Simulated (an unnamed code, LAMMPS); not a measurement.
**Cubic perovskite BaTiO3 (cubic high-temperature phase), high-frequency dielectric constant**

Reference value: 5.4 (measured, temperature not stated, no zero-point or thermal correction; as tabulated in Ghosez et al. (1997), arXiv:cond-mat/9706294).

```
level (code)                                        value  cell (Å³/atom)
--------------------------------------------  -----------  --------------
ionic model vielma2013 (shell model, LAMMPS)         3.40           12.66
LDA (unnamed code)                                  6.72 ± 0.02           12.18
PBE (unnamed code)                                  6.71 ± 0.02           12.99
PBEsol (unnamed code)                               6.73 ± 0.02           12.51
r²SCAN (unnamed code)                                (withheld)           12.74
```

**Question.** Some entries are withheld; supply them.

**Answer.** 
- r²SCAN (unnamed code), value: 6.04 ± 0.02

Differences against the reference: ionic model vielma2013 -37 %, LDA +24 %, PBE +24 %, PBEsol +25 %, r²SCAN +11.9 %.

Of the ranked levels r²SCAN (+11.9 %) comes nearest. Among them ionic model vielma2013 (-37 %) misses by most.

The reference isn't brought to a static lattice, while the calculations are for one, so the differences are not the levels' errors alone.  A ± on a computed value is a rough bar: the spread of its extrapolation, a floor set from checks against published values, or a statistical error. Ionic model vielma2013, LDA, PBE, PBEsol, r²SCAN: the relaxation could not lower the start's symmetry, so the cell can be a saddle point above a distorted one. Each level is taken at its own relaxed cell. Cutoffs differ between the levels. The unnamed code's density-functional and Hartree–Fock values are scalar-relativistic unless marked +SOC, with PAW data made under PBE.

Empirical potentials (ionic model vielma2013) are fitted to chosen data: where that held the value shown, agreement is built in, and what lay outside the fit can be far off.

Differences are worked out from the printed values.
